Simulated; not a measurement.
According to plane-wave PAW PBEsol, NbSi2 in the hexagonal phase (P6_222; Nb on 3d, Si on 6j) relaxes to a = 4.769 Å, c = 6.571 Å. Against the elements it lies at -0.66 eV/atom, with no fitted shifts.

Electronic character: metallic (no gap). Gap from PBEsol with spin–orbit coupling: none (metallic).

An equation-of-state fit gives a bulk modulus of 186 GPa. The relaxed-ion elastic constants in GPa are C11 = 373, C12 = 73.2, C13 = 85.2, C33 = 461, C44 = 138. The elastic constants imply a Debye temperature near 687 K. The highest mode at Γ lies at 398 cm⁻¹.

Measured, for comparison: C44 (GPa) 145 [room temperature; as given in Elastic properties of C40 NbSi2, Phil. Mag. B, doi 10.1080/13642819508239040] against 138; ΔH_f (eV/atom) -0.56 [room temperature; 298 K; as given in Amanda Wang, Ryan Kingsbury, Matthew McDermott et al., Scientific Reports (2021), doi:10.1038/s41598-021-94550-5] against -0.66. The calculation is for a static lattice.

The cell was relaxed with PBEsol under the symmetry of its start; of distortions, only those at the zone centre were tested. The run is not spin-polarised. As this level gives no gap, shear constants depend on the k-mesh and smearing (Fermi–Dirac, 0.1 eV here). As this level gives no gap, phonon frequencies hold no LO–TO term and depend on the k-mesh and smearing (Fermi–Dirac, 0.1 eV here). The references are the lowest solids computed at this level, not always the standard phases. Spin–orbit coupling is left out wherever it is not named.

Potentials: the later of the program's two PAW sets.
